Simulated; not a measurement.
# C₂H (doublet): one geometry, many settings at distance C1–H3 = 1.720 Å

Aim: run C₂H (doublet) at one geometry under a spread of methods and options, and see what each costs and gives.

Method: the settings change from run to run; program: unnamed code, Gaussian basis.

22 further runs of the same task are left out: 1 for a mislabelled method, 18 that didn't finish, 3 set aside as unsound or not needed.

### 1 The system

The geometry derives from a PBE0/def2-TZVP stationary point (not a proven minimum). One bond is set to the value named and the two fragments are kept rigid.

3 atoms, charge 0, spin multiplicity 2.

Atoms are counted from 1 here; the program's logs count them from 0.

Bond lengths: C1–C2 1.200 Å.

### 2 HF/def2-SVP

File in.yaml:

```yaml
crystal:
  periodic: [false, false, false]
  atoms:
    - {symbol: C, position_ang: [0.000000, 0.000000, -0.173261]}
    - {symbol: C, position_ang: [0.000000, 0.000000, -1.373477]}
    - {symbol: H, position_ang: [0.000000, 0.000000, 1.546739]}
basis:
  gaussian: {orbitals: def2-SVP}
magnetization: {spin_polarized: false, initial_magnetization: 1}
hamiltonian: {xc: hf}
output: {orbitals: {seedname: orbitals}}
```

The run is started by

```bash
dft run in.yaml --threads 1 --pin off --events-out ev --progress --plain --max-ram 2393MiB
```

The program printed:

```text
Functional definition: HF
  name "HF"
  cite "Fock, Z. Phys. 61, 126 (1930) doi:10.1007/BF01340294"
  parent pbe
  exchange = exact_x
  correlation = 0
343 factors; integrals over basis functions are off by at most 1.6e-3 eV
mean field evaluation 1: about -2064.1436 eV, gradient 1.6e1 eV
mean field evaluation 2: about -2064.1581 eV, gradient 1.6e1 eV
mean field evaluation 4: about -2066.5127 eV, gradient 3.9e0 eV
mean field evaluation 8: about -2066.6691 eV, gradient 2.4e-1 eV
mean field evaluation 16: about -2066.0547 eV, gradient 1.0e1 eV
mean field evaluation 32: about -2062.4110 eV, gradient 3.0e1 eV
mean field -2066.66999770 eV, -75.9487215763 hartree, gradient 1.1e-5 eV, S^2 0.750000; 1 other end points of the search recorded, 0 dependent functions left out
reference -2066.66999770 eV, -75.9487215763 hartree; 7, 6 occupied and 26, 27 virtual orbitals, 343 factors
Total energy: -2066.66999770 eV, -75.9487215763 hartree
```

Run time: 0.15 s. Hardware: 1 thread of Arm Neoverse V2, shared host.

### 3 MP2 on ROHF/6-31G

Changes to in.yaml since step 2:

```diff
@@ -7,5 +7,5 @@
 basis:
-  gaussian: {orbitals: def2-SVP}
+  gaussian: {orbitals: 6-31G}
 magnetization: {spin_polarized: false, initial_magnetization: 1}
-hamiltonian: {xc: hf}
-output: {orbitals: {seedname: orbitals}}
+correlation: {method: mp2, electrons: valence}
+accuracy: high
```

The command is unchanged.

The program printed:

```text
Functional definition: HF
  name "HF"
  cite "Fock, Z. Phys. 61, 126 (1930) doi:10.1007/BF01340294"
  parent pbe
  exchange = exact_x
  correlation = 0
455 factors; integrals over basis functions are off by at most 3.1e-9 eV
mean field evaluation 1: about -2065.0962 eV, gradient 1.3e1 eV
mean field evaluation 2: about -2065.1060 eV, gradient 1.3e1 eV
mean field evaluation 4: about -2067.2062 eV, gradient 4.0e0 eV
mean field evaluation 8: about -2067.3999 eV, gradient 4.9e-2 eV
mean field evaluation 16: about -2065.4912 eV, gradient 2.2e1 eV
mean field evaluation 32: about -2067.0190 eV, gradient 1.1e0 eV
mean field -2067.39979905 eV, -75.9755412811 hartree, gradient 1.5e-8 eV, S^2 0.750000; 5 other end points of the search recorded, 0 dependent functions left out
unrestricted determinant -2068.44810200 eV, -76.0140657039 hartree, S^2 1.7495
2 core orbitals not correlated: weight in the atoms' cores, before any rotation towards them, 1.000 or more for the frozen orbitals, at most 0.000 for the correlated occupied ones
reference -2067.39979905 eV, -75.9755412811 hartree; 5, 4 occupied and 13, 14 virtual orbitals, 455 factors
second order -5.02073718 eV of doubles, -0.05083412 eV of singles
Total energy: -2072.47137035 eV, -76.1619180888 hartree
```

Run time: 0.15 s. Hardware: 1 thread of Arm Neoverse V2, shared host.

### 4 CASCI(3,8)/6-31G

Changes to in.yaml since step 3:

```diff
@@ -9,3 +9,2 @@
 magnetization: {spin_polarized: false, initial_magnetization: 1}
-correlation: {method: mp2, electrons: valence}
-accuracy: high
+correlation: {active_space: {window: {electrons: 3, orbitals: 8}, fixed_orbitals: true}}
```

Launched as before.

The program printed:

```text
Functional definition: HF
  name "HF"
  cite "Fock, Z. Phys. 61, 126 (1930) doi:10.1007/BF01340294"
  parent pbe
  exchange = exact_x
  correlation = 0
286 factors; integrals over basis functions are off by at most 2.1e-4 eV
mean field evaluation 1: about -2065.0962 eV, gradient 1.3e1 eV
mean field evaluation 2: about -2065.1058 eV, gradient 1.3e1 eV
mean field evaluation 4: about -2067.2060 eV, gradient 4.0e0 eV
mean field evaluation 8: about -2067.3996 eV, gradient 4.9e-2 eV
mean field evaluation 16: about -2067.0353 eV, gradient 2.6e-2 eV
mean field evaluation 32: about -2067.1198 eV, gradient 6.5e0 eV
mean field -2067.39958931 eV, -75.9755335732 hartree, gradient 9.7e-7 eV, S^2 0.750000; 5 other end points of the search recorded, 0 dependent functions left out
reference -2067.39958931 eV, -75.9755335732 hartree; 7, 6 occupied and 13, 14 virtual orbitals, 286 factors
state -2068.10652196 eV, -76.0015128690 hartree
WARN: the results are in doubt because the space or a class takes a part of the degenerate orbitals at -11.3373 eV
Total energy: -2068.10652196 eV, -76.0015128690 hartree
In doubt: the space or a class takes a part of the degenerate orbitals at -11.3373 eV
```

It took 0.12 s on 1 thread of Arm Neoverse V2, shared host.

From the report: 76 determinants; active occupations 1.93, 1.00, 0.06, 0.00, 0.00, 0.00, 0.00, 0.00. The program marks this result as in doubt; its last lines say why.

### 5 CCSDTQ on UHF/STO-3G

File in.yaml:

```yaml
crystal:
  periodic: [false, false, false]
  atoms:
    - {symbol: C, position_ang: [0.000000, 0.000000, -0.173261]}
    - {symbol: C, position_ang: [0.000000, 0.000000, -1.373477]}
    - {symbol: H, position_ang: [0.000000, 0.000000, 1.546739]}
basis:
  gaussian: {orbitals: STO-3G}
magnetization: {spin_polarized: true, initial_magnetization: 1}
correlation: {method: ccsdtq, electrons: outside_noble_gas}
scf: {lower_state_search: off}
```

Launched as before.

The program printed:

```text
Functional definition: HF
  name "HF"
  cite "Fock, Z. Phys. 61, 126 (1930) doi:10.1007/BF01340294"
  parent pbe
  exchange = exact_x
  correlation = 0
these checks for a lower state are left out or cut short: stability, starts, cluster_reference, orbital_swaps, neighbouring_geometries, increment
168 factors; integrals over basis functions are off by at most 2.0e-8 eV
mean field evaluation 1: about -2039.4860 eV, gradient 9.3e0 eV
mean field evaluation 2: about -2039.4818 eV, gradient 9.3e0 eV
mean field evaluation 4: about -2040.2945 eV, gradient 1.9e0 eV
mean field evaluation 8: about -2040.2794 eV, gradient 3.8e-1 eV
mean field evaluation 16: about -2040.9854 eV, gradient 2.5e-6 eV
mean field -2040.98535652 eV, -75.0048284225 hartree, gradient 5.2e-6 eV, S^2 1.314834; 0 other end points of the search recorded, 0 dependent functions left out
2 core orbitals not correlated: weight in the atoms' cores, before any rotation towards them, 1.000 or more for the frozen orbitals, at most 0.000 for the correlated occupied ones
reference -2040.98535652 eV, -75.0048284225 hartree; 5, 4 occupied and 4, 5 virtual orbitals, 168 factors
second order -2.27071193 eV of doubles, -0.00000000 eV of singles
cycle   1  -2.70115977 eV  change   -4.3e-1 eV  update   9.1e-2
cycle   2  -3.22912638 eV  change   -5.3e-1 eV  update   6.5e-2
cycle   3  -3.54329925 eV  change   -3.1e-1 eV  update   4.6e-2
cycle   4  -3.70547370 eV  change   -1.6e-1 eV  update   3.2e-2
cycle   5  -3.82117171 eV  change   -1.2e-1 eV  update   2.2e-2
cycle   6  -3.90307581 eV  change   -8.2e-2 eV  update   1.3e-2
cycle   7  -3.90971383 eV  change   -6.6e-3 eV  update   8.2e-3
cycle   8  -3.93852513 eV  change   -2.9e-2 eV  update   5.4e-3
cycle   9  -3.94488577 eV  change   -6.4e-3 eV  update   3.1e-3
cycle  10  -3.94546220 eV  change   -5.8e-4 eV  update   1.9e-3
cycle  11  -3.94666160 eV  change   -1.2e-3 eV  update   1.1e-3
cycle  12  -3.94719504 eV  change   -5.3e-4 eV  update   7.6e-4
cycle  13  -3.94775484 eV  change   -5.6e-4 eV  update   4.3e-4
cycle  14  -3.94723096 eV  change    5.2e-4 eV  update   2.5e-4
cycle  15  -3.94689988 eV  change    3.3e-4 eV  update   1.4e-4
cycle  16  -3.94692507 eV  change   -2.5e-5 eV  update   8.0e-5
cycle  17  -3.94701850 eV  change   -9.3e-5 eV  update   4.7e-5
cycle  18  -3.94705757 eV  change   -3.9e-5 eV  update   2.4e-5
cycle  19  -3.94706196 eV  change   -4.4e-6 eV  update   1.1e-5
cycle  20  -3.94704840 eV  change    1.4e-5 eV  update   6.5e-6
cycle  21  -3.94703643 eV  change    1.2e-5 eV  update   4.2e-6
cycle  22  -3.94703138 eV  change    5.0e-6 eV  update   2.6e-6
cycle  23  -3.94702855 eV  change    2.8e-6 eV  update   1.6e-6
cycle  24  -3.94702792 eV  change    6.2e-7 eV  update   7.7e-7
Total energy: -2044.93238444 eV, -75.1498790233 hartree
Checks for a lower state left out: stability, starts, cluster_reference, orbital_swaps, neighbouring_geometries, increment
```

It took 10 s on 1 thread of Arm Neoverse V2, shared host.

From the report: ⟨S²⟩ of the determinant 1.315 (pure doublet: 0.75); correlation -3.9470 eV; T1 0.086; largest double amplitude 0.23. The determinant is far from a pure spin state, so its energy mixes those of several spin states (harmless only where they are near-degenerate, as at dissociation).

### 6 CASCI(5,4)/def2-SVP

File in.yaml:

```yaml
crystal:
  periodic: [false, false, false]
  atoms:
    - {symbol: C, position_ang: [0.000000, 0.000000, -0.173261]}
    - {symbol: C, position_ang: [0.000000, 0.000000, -1.373477]}
    - {symbol: H, position_ang: [0.000000, 0.000000, 1.546739]}
basis:
  gaussian: {orbitals: def2-SVP}
magnetization: {spin_polarized: false, initial_magnetization: 1}
correlation: {active_space: {window: {electrons: 5, orbitals: 4}, fixed_orbitals: true}}
```

Same command.

The program printed:

```text
Functional definition: HF
  name "HF"
  cite "Fock, Z. Phys. 61, 126 (1930) doi:10.1007/BF01340294"
  parent pbe
  exchange = exact_x
  correlation = 0
343 factors; integrals over basis functions are off by at most 1.6e-3 eV
mean field evaluation 1: about -2064.1436 eV, gradient 1.6e1 eV
mean field evaluation 2: about -2064.1581 eV, gradient 1.6e1 eV
mean field evaluation 4: about -2066.5127 eV, gradient 3.9e0 eV
mean field evaluation 8: about -2066.6691 eV, gradient 2.4e-1 eV
mean field evaluation 16: about -2066.4322 eV, gradient 4.7e-2 eV
mean field evaluation 32: about -2066.4241 eV, gradient 9.6e-1 eV
mean field -2066.66999770 eV, -75.9487215763 hartree, gradient 4.9e-6 eV, S^2 0.750000; 5 other end points of the search recorded, 0 dependent functions left out
reference -2066.66999770 eV, -75.9487215763 hartree; 7, 6 occupied and 26, 27 virtual orbitals, 343 factors
state -2066.68012130 eV, -75.9490936117 hartree
Total energy: -2066.68012130 eV, -75.9490936117 hartree
```

Run time: 0.15 s. Hardware: 1 thread of Arm Neoverse V2, shared host.

From the report: 6 determinants; active occupations 2.00, 2.00, 1.00, 0.00.

### 7 MRCISD+Q(relaxed)(3,5)/6-31G

Changes to in.yaml since step 6:

```diff
@@ -7,4 +7,4 @@
 basis:
-  gaussian: {orbitals: def2-SVP}
+  gaussian: {orbitals: 6-31G}
 magnetization: {spin_polarized: false, initial_magnetization: 1}
-correlation: {active_space: {window: {electrons: 5, orbitals: 4}, fixed_orbitals: true}}
+correlation: {method: fic_mrcisd_q_relaxed, electrons: all, active_space: {window: {electrons: 3, orbitals: 5}}}
```

The command is unchanged.

The program printed:

```text
Functional definition: HF
  name "HF"
  cite "Fock, Z. Phys. 61, 126 (1930) doi:10.1007/BF01340294"
  parent pbe
  exchange = exact_x
  correlation = 0
286 factors; integrals over basis functions are off by at most 2.1e-4 eV
mean field evaluation 1: about -2065.0962 eV, gradient 1.3e1 eV
mean field evaluation 2: about -2065.1058 eV, gradient 1.3e1 eV
mean field evaluation 4: about -2067.2060 eV, gradient 4.0e0 eV
mean field evaluation 8: about -2067.3996 eV, gradient 4.9e-2 eV
mean field evaluation 16: about -2067.0353 eV, gradient 2.6e-2 eV
mean field evaluation 32: about -2067.1198 eV, gradient 6.5e0 eV
mean field -2067.39958931 eV, -75.9755335732 hartree, gradient 9.7e-7 eV, S^2 0.750000; 5 other end points of the search recorded, 0 dependent functions left out
reference -2067.39958931 eV, -75.9755335732 hartree; 7, 6 occupied and 13, 14 virtual orbitals, 286 factors
state -2068.53365954 eV, -76.0172098857 hartree
contracted CI cycle   1: correlation -0.00000000 eV, -0.0000000000 hartree, residual 1.68e1 eV
contracted CI cycle   2: correlation -4.05339239 eV, -0.1489594229 hartree, residual 3.70e0 eV
contracted CI cycle   3: correlation -4.36574285 eV, -0.1604380906 hartree, residual 1.71e0 eV
contracted CI cycle   4: correlation -4.43110588 eV, -0.1628401375 hartree, residual 8.79e-1 eV
contracted CI cycle   5: correlation -4.44757906 eV, -0.1634455159 hartree, residual 3.48e-1 eV
contracted CI cycle   6: correlation -4.44989221 eV, -0.1635305223 hartree, residual 1.46e-1 eV
contracted CI cycle   7: correlation -4.45027176 eV, -0.1635444707 hartree, residual 5.37e-2 eV
contracted CI cycle   8: correlation -4.45032817 eV, -0.1635465438 hartree, residual 2.03e-2 eV
contracted CI cycle   9: correlation -4.45033631 eV, -0.1635468428 hartree, residual 7.93e-3 eV
contracted CI cycle  10: correlation -4.45033748 eV, -0.1635468859 hartree, residual 3.49e-3 eV
contracted CI cycle  11: correlation -4.45033773 eV, -0.1635468949 hartree, residual 1.42e-3 eV
state -2068.53365954 eV, -76.0172098857 hartree; corrected -2073.49929888 eV, -76.1996937654 hartree
state -2068.43745997 eV, -76.0136746165 hartree
contracted CI cycle   1: correlation -0.00000000 eV, -0.0000000000 hartree, residual 1.63e1 eV
contracted CI cycle   2: correlation -3.99847953 eV, -0.1469414125 hartree, residual 4.22e0 eV
contracted CI cycle   3: correlation -4.38914784 eV, -0.1612982080 hartree, residual 2.29e0 eV
contracted CI cycle   4: correlation -4.50944246 eV, -0.1657189537 hartree, residual 1.05e0 eV
contracted CI cycle   5: correlation -4.53278534 eV, -0.1665767887 hartree, residual 3.94e-1 eV
contracted CI cycle   6: correlation -4.53616985 eV, -0.1667011674 hartree, residual 1.54e-1 eV
contracted CI cycle   7: correlation -4.53668610 eV, -0.1667201391 hartree, residual 7.32e-2 eV
contracted CI cycle   8: correlation -4.53680852 eV, -0.1667246379 hartree, residual 3.94e-2 eV
contracted CI cycle   9: correlation -4.53684598 eV, -0.1667260146 hartree, residual 2.05e-2 eV
contracted CI cycle  10: correlation -4.53685607 eV, -0.1667263854 hartree, residual 9.85e-3 eV
contracted CI cycle  11: correlation -4.53685809 eV, -0.1667264595 hartree, residual 3.83e-3 eV
contracted CI cycle  12: correlation -4.53685842 eV, -0.1667264719 hartree, residual 1.73e-3 eV
contracted CI cycle  13: correlation -4.53685849 eV, -0.1667264742 hartree, residual 6.69e-4 eV
state -2068.43745997 eV, -76.0136746165 hartree; corrected -2073.56785880 eV, -76.2022132960 hartree
state -2068.43745997 eV, -76.0136746165 hartree; corrected -2073.56785880 eV, -76.2022132960 hartree
state -2068.21838876 eV, -76.0056238981 hartree
contracted CI cycle   1: correlation -0.00000000 eV, -0.0000000000 hartree, residual 1.48e1 eV
contracted CI cycle   2: correlation -3.36333185 eV, -0.1236001657 hartree, residual 3.42e0 eV
contracted CI cycle   3: correlation -3.63034148 eV, -0.1334125885 hartree, residual 1.85e0 eV
contracted CI cycle   4: correlation -3.69953929 eV, -0.1359555611 hartree, residual 8.15e-1 eV
contracted CI cycle   5: correlation -3.71262789 eV, -0.1364365586 hartree, residual 3.39e-1 eV
contracted CI cycle   6: correlation -3.71542658 eV, -0.1365394086 hartree, residual 2.04e-1 eV
contracted CI cycle   7: correlation -3.71640206 eV, -0.1365752565 hartree, residual 1.11e-1 eV
contracted CI cycle   8: correlation -3.71666609 eV, -0.1365849597 hartree, residual 4.88e-2 eV
contracted CI cycle   9: correlation -3.71671882 eV, -0.1365868975 hartree, residual 1.98e-2 eV
contracted CI cycle  10: correlation -3.71672735 eV, -0.1365872110 hartree, residual 8.30e-3 eV
contracted CI cycle  11: correlation -3.71672876 eV, -0.1365872625 hartree, residual 3.09e-3 eV
contracted CI cycle  12: correlation -3.71672896 eV, -0.1365872698 hartree, residual 1.20e-3 eV
state -2068.21838876 eV, -76.0056238981 hartree; corrected -2072.35177627 eV, -76.1575230876 hartree
state -2068.43745997 eV, -76.0136746165 hartree; corrected -2073.56785880 eV, -76.2022132960 hartree
WARN: the results are in doubt because another end's mean lies 0.096 eV lower, and its corrected mean 0.069 eV higher
Total energy: -2073.56785880 eV, -76.2022132960 hartree
In doubt: another end's mean lies 0.096 eV lower, and its corrected mean 0.069 eV higher
```

Wall time 2 s (1 thread of Arm Neoverse V2, shared host).

From the report: 26 determinants; active occupations 1.92, 1.00, 0.08, 0.00, 0.00. The program marks this result as in doubt; its last lines say why.

### 8 CASSCF(3,2)/def2-mTZVP

File in.yaml:

```yaml
crystal:
  periodic: [false, false, false]
  atoms:
    - {symbol: C, position_ang: [0.000000, 0.000000, -0.173261]}
    - {symbol: C, position_ang: [0.000000, 0.000000, -1.373477]}
    - {symbol: H, position_ang: [0.000000, 0.000000, 1.546739]}
basis:
  gaussian: {orbitals: def2-mTZVP}
magnetization: {spin_polarized: false, initial_magnetization: 1}
hamiltonian: {pseudopotentials: {relativity: scalar}}
correlation: {active_space: {window: {electrons: 3, orbitals: 2}, states: [{multiplicity: 2, weights: [1, 0.5]}], root: 0}}
accuracy: high
```

Same command.

The program printed:

```text
Functional definition: HF
  name "HF"
  cite "Fock, Z. Phys. 61, 126 (1930) doi:10.1007/BF01340294"
  parent pbe
  exchange = exact_x
  correlation = 0
743 factors; integrals over basis functions are off by at most 3.6e-9 eV
mean field evaluation 1: about -2066.8263 eV, gradient 1.9e1 eV
mean field evaluation 2: about -2066.8319 eV, gradient 1.9e1 eV
mean field evaluation 4: about -2069.3821 eV, gradient 4.4e0 eV
mean field evaluation 8: about -2069.6189 eV, gradient 5.8e-2 eV
mean field evaluation 16: about -2067.7260 eV, gradient 2.5e1 eV
mean field evaluation 32: about -2069.5062 eV, gradient 3.3e0 eV
mean field -2069.61889610 eV, -76.0570915935 hartree, gradient 9.3e-9 eV, S^2 0.750000; 5 other end points of the search recorded, 0 dependent functions left out
reference -2069.61889610 eV, -76.0570915935 hartree; 7, 6 occupied and 34, 35 virtual orbitals, 743 factors
state -2069.54639528 eV, -76.0544272377 hartree
state -2069.53629644 eV, -76.0540561123 hartree
1 active orbitals were swapped for others, from the solution at -2069.25909202 eV, -76.0438690374 hartree to that at -2069.54302900 eV, -76.0543035293 hartree; typed "places" are swapped only where nearly empty or full, and so, without "given_window_search", are "orbital_numbers", "shells" and a window whose orbitals a file names under [Active]
Total energy: -2069.54639528 eV, -76.0544272377 hartree
Relativity: scalar
```

Run time: 2.1 s. Hardware: 1 thread of Arm Neoverse V2, shared host.

From the report: 2 determinants; active occupations (of the averaged states) 1.67, 1.33.

(Part 1 of 2 ends here.)
